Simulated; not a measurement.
**C3H2O: geometry optimisation**

Aim: a geometry optimisation, for C3H2O, run from a script. SMILES: O=C1C=C1.

Computed with an electronic-structure code, driven from Python. Level of theory: r2SCAN/def2-SVP.

**What was measured.**

Millimetre and submillimetre rotational spectroscopy of the gas gives, for the main isotopolog in its ground vibrational state, A₀ = 32040.6859 ± 0.0005 MHz and B₀ = 7825.00076 ± 0.00005 MHz [1]. These constants, like those below, refer to Watson's S reduction, and the uncertainties are one standard deviation [1].

Millimetre spectra of samples with natural isotopic composition give B₀ = 7816.5529 ± 0.0002 MHz with ¹³C at the carbonyl carbon, 7709.4761 ± 0.0001 MHz with ¹³C at one of the CH carbons, and 7344.8771 ± 0.0003 MHz with ¹⁸O [1]. For deuterium-enriched samples, A₀, B₀ and C₀ are 28049.092 ± 0.003, 7510.3156 ± 0.0001 and 5916.1823 ± 0.0001 MHz for the singly deuterated species, and 24535.524 ± 0.001, 7254.9417 ± 0.0001 and 5591.7853 ± 0.0001 MHz for the doubly deuterated one [1].

All these constants are averaged over zero-point vibration. For the main isotopolog, the equilibrium geometry given below implies static A and B values roughly half a per cent above the measured ones, a shift that far exceeds the experimental uncertainties.

A structure fit to the rotational constants of six isotopologs, with vibrational corrections calculated by all-electron MP2, gives semi-empirical equilibrium bond lengths of 120.05 ± 0.12 pm for C=O, 142.87 ± 0.10 pm for C–C, 134.468 ± 0.004 pm for C=C and 107.85 ± 0.02 pm for C–H [1]. The ring angle at the carbonyl carbon is 56.14 ± 0.04°, and the angle between the C–C and C–H bonds at a CH carbon is 153.73 ± 0.03° [1].

This geometry can be compared directly with an optimised structure, but it is not purely experimental, and the standard deviations of the fit may not cover errors in the calculated corrections. The C=O and C–C lengths are the least certain of the four, probably because the carbonyl carbon lies near the centre of mass: ¹³C substitution there lowers B₀ by only 8.448 MHz.

The dipole moment, quoted from earlier work, is 4.39 D and lies along the a axis, which coincides with the CO bond [1].

Sources

[1] "Rotational spectroscopy of isotopic cyclopropenone, $c$-H$_2$C$_3$O, and determination of its equilibrium structure" (2021, arXiv:2102.03570)

Compared below:

NIST CCCBDB Release 22 (SRD 101), experimental dipoles reports, for the gas of C3H2O: dipole moment 4.39 D.

How close the calculation comes is told below.

## 1. The system

Bond lengths: O1–C2 1.167 Å, C2–C3 1.410 Å, C2–C4 1.410 Å, C3–C4 1.323 Å, C3–H5 1.053 Å, C4–H6 1.053 Å. Angles: O1–C2–C3 152.0°, O1–C2–C4 152.0°, C3–C2–C4 56.0°, C2–C3–C4 62.0°, C2–C3–H5 150.3°, C4–C3–H5 147.7°, C2–C4–C3 62.0°, C2–C4–H6 150.3°, C3–C4–H6 147.6°.

The script holds or builds the structure itself.

## 2. Script

File c3h2o_opt.py:

```python
"""Minimum-energy structure of C3H2O."""

from dataclasses import dataclass
import itertools

import dft as az
from ase.data import atomic_numbers, covalent_radii
import numpy as np


@dataclass(frozen=True)
class RunConfig:
    basis: str = "def2-SVP"
    functional: str = "r2scan"


settings = RunConfig()

system = (
    az.Crystal.molecule()
    .atom("O", (1.971, -0.2705, 0.0699))
    .atom("C", (0.8154, -0.1119, 0.0289))
    .atom("C", (-0.5071, -0.5981, -0.0313))
    .atom("C", (-0.3283, 0.7128, 0.0017))
    .atom("H", (-1.1849, -1.4026, -0.0733))
    .atom("H", (-0.766, 1.6703, 0.004))
)

model = system.calculation().basis(gaussian=settings.basis).functional(settings.functional)
symbols = [site.symbol for site in system.cartesian_sites]
start = np.array([site.position_ang for site in system.cartesian_sites], dtype=float)
def progress(event):
    if event["event"] == "relax_step":
        row = event["data"]
        print(f"step {row['step']:3d}  E = {row['lagrangian_ev']:.6f} eV  largest force component {row['allowed_force_max_ev_ang']:.4f} eV/A")


rep = model.relax(force_tolerance=0.005).session().plan().execute(on_event=progress).report
end = np.array(rep["positions_ang"])

print("reference energy %16.6f eV" % rep["reference_energy_ev"])
print("total energy     %16.6f eV" % rep["free_energy_ev"])
print("occupied orbitals outside the frozen core (up, down):", rep["n_occupied"], " frozen:", rep["n_frozen"], " virtual:", rep["n_virtual"])

# pairs closer than 1.2 times the sum of covalent radii, before or after
radius = [covalent_radii[atomic_numbers[s]] for s in symbols]
span = lambda where, i, j: np.linalg.norm(where[i] - where[j])
bonded = [(i, j) for i, j in itertools.combinations(range(len(symbols)), 2) if min(span(start, i, j), span(end, i, j)) < 1.2 * (radius[i] + radius[j])]
print("pair        before    after (A)")
for i, j in bonded:
    print(f"{symbols[i]}{i}-{symbols[j]}{j}".ljust(10), f"{span(start, i, j):8.4f} {span(end, i, j):8.4f}")
for first, second in list(itertools.combinations(bonded, 2)):
    shared = set(first) & set(second)
    if shared and symbols[(j := shared.pop())] != "H":
        i, k = sorted((set(first) | set(second)) - {j})
        u, v = end[i] - end[j], end[k] - end[j]
        angle = np.degrees(np.arccos(np.clip(u @ v / np.linalg.norm(u) / np.linalg.norm(v), -1, 1)))
        print(f"final angle {symbols[i]}{i}-{symbols[j]}{j}-{symbols[k]}{k}: {angle:.2f} deg")

charges = rep["charge_distribution"]
dipole = np.array(charges["dipole_moment_e_ang"]) * 4.803205
print("dipole (D): {:.3f} {:.3f} {:.3f}, length {:.3f}".format(*dipole, np.linalg.norm(dipole)))
print("atom  Mulliken   Lowdin")
for symbol, m, l in zip(symbols, charges["mulliken_charges_e"], charges["lowdin_charges_e"]):
    print(f"{symbol:4s} {m:9.3f} {l:8.3f}")
```

## 3. The input behind the calls

The package turns the script's settings into the engine's input:

```yaml
crystal:
  periodic: [false, false, false]
  atoms:
    - { symbol: O, position_ang: [1.971, -0.2705, 0.0699] }
    - { symbol: C, position_ang: [0.8154, -0.1119, 0.0289] }
    - { symbol: C, position_ang: [-0.5071, -0.5981, -0.0313] }
    - { symbol: C, position_ang: [-0.3283, 0.7128, 0.0017] }
    - { symbol: H, position_ang: [-1.1849, -1.4026, -0.0733] }
    - { symbol: H, position_ang: [-0.766, 1.6703, 0.004] }
basis:
  gaussian:
    orbitals: def2-SVP
hamiltonian:
  xc: r2scan
relax:
  f_tol: 0.005
```

## 4. The run

Command:

```bash
$ python c3h2o_opt.py
```

The log of the run:

```text
step   1  E = -5180.761759 eV  largest force component 3.7615 eV/A
step   2  E = -5180.939834 eV  largest force component 0.3927 eV/A
step   3  E = -5180.955069 eV  largest force component 0.1639 eV/A
step   4  E = -5180.958505 eV  largest force component 0.1323 eV/A
step   5  E = -5180.959772 eV  largest force component 0.0318 eV/A
step   6  E = -5180.959812 eV  largest force component 0.0237 eV/A
step   7  E = -5180.959818 eV  largest force component 0.0050 eV/A
step   8  E = -5180.959818 eV  largest force component 0.0001 eV/A
reference energy     -5180.959824 eV
total energy         -5180.959824 eV
occupied orbitals outside the frozen core (up, down): [14, 14]  frozen: 0  virtual: [52, 52]
pair        before    after (A)
O0-C1        1.1672   1.2018
C1-C2        1.4103   1.4369
C1-C3        1.4103   1.4369
C2-C3        1.3234   1.3500
C2-H4        1.0528   1.0952
C3-H5        1.0528   1.0952
final angle O0-C1-C2: 151.98 deg
final angle O0-C1-C3: 151.98 deg
final angle C2-C1-C3: 56.03 deg
final angle C1-C2-C3: 61.98 deg
final angle C1-C2-H4: 154.57 deg
final angle C1-C3-C2: 61.98 deg
final angle C1-C3-H5: 154.57 deg
final angle C3-C2-H4: 143.45 deg
final angle C2-C3-H5: 143.45 deg
dipole (D): -3.868 0.531 -0.137, length 3.907
atom  Mulliken   Lowdin
O       -0.208    0.034
C        0.268   -0.161
C       -0.090    0.034
C       -0.090    0.034
H        0.059    0.029
H        0.059    0.029
```

Wall time 20 s (1 thread of Arm Neoverse V2, shared host); peak memory 0.19 GiB.

Lines on the test bed's own set-up are left out of the output.

## 5. The run's own record

From the engine's report, whether the script printed it or not:

```tsv
item	value
SCF cycles in all	89
orbitals	66
total energy (eV)	-5180.95982
```

## 6. Path of the relaxation

Relaxation path:

| step | E - E(step 1) (eV) | largest force component (eV/Å) |
| --- | --- | --- |
| 1 | 0.0000 | 3.7615 |
| 2 | -0.1781 | 0.3927 |
| 3 | -0.1933 | 0.1639 |
| 4 | -0.1967 | 0.1323 |
| 5 | -0.1980 | 0.0318 |
| 6 | -0.1981 | 0.0237 |
| 7 | -0.1981 | 0.0050 |
| 8 | -0.1981 | 0.0001 |

Step 1 is the start.

Before: Bond lengths: O1–C2 1.167 Å, C2–C3 1.410 Å, C2–C4 1.410 Å, C3–C4 1.323 Å, C3–H5 1.053 Å, C4–H6 1.053 Å. Angles: O1–C2–C3 152.0°, O1–C2–C4 152.0°, C3–C2–C4 56.0°, C2–C3–C4 62.0°, C2–C3–H5 150.3°, C4–C3–H5 147.7°, C2–C4–C3 62.0°, C2–C4–H6 150.3°, C3–C4–H6 147.6°.

After: Bond lengths: O1–C2 1.202 Å, C2–C3 1.437 Å, C2–C4 1.437 Å, C3–C4 1.350 Å, C3–H5 1.095 Å, C4–H6 1.095 Å. Angles: O1–C2–C3 152.0°, O1–C2–C4 152.0°, C3–C2–C4 56.0°, C2–C3–C4 62.0°, C2–C3–H5 154.6°, C4–C3–H5 143.4°, C2–C4–C3 62.0°, C2–C4–H6 154.6°, C3–C4–H6 143.4°.

## 7. What came out

```
                    quantity          value
                total energy  -5180.9598 eV
               dipole moment         3.91 D
     moves of the relaxation              7
               energy gained       0.198 eV
last largest force component    0.0001 eV/Å
```

In words: After 7 moves the largest shift is 0.074 Å. Against the measured dipole moment of C3H2O, 4.39 D (NIST CCCBDB Release 22 (SRD 101), experimental dipoles), the calculated 3.91 D is off by -11.0 %. Notes:
- The end point is the stationary point reached from this start; no frequency run checks that it is a minimum, and the basis set is modest.
- The Löwdin charges here are taken after orthogonalising the functions within each atom; they differ from plain Löwdin charges, and their signs can be unphysical.
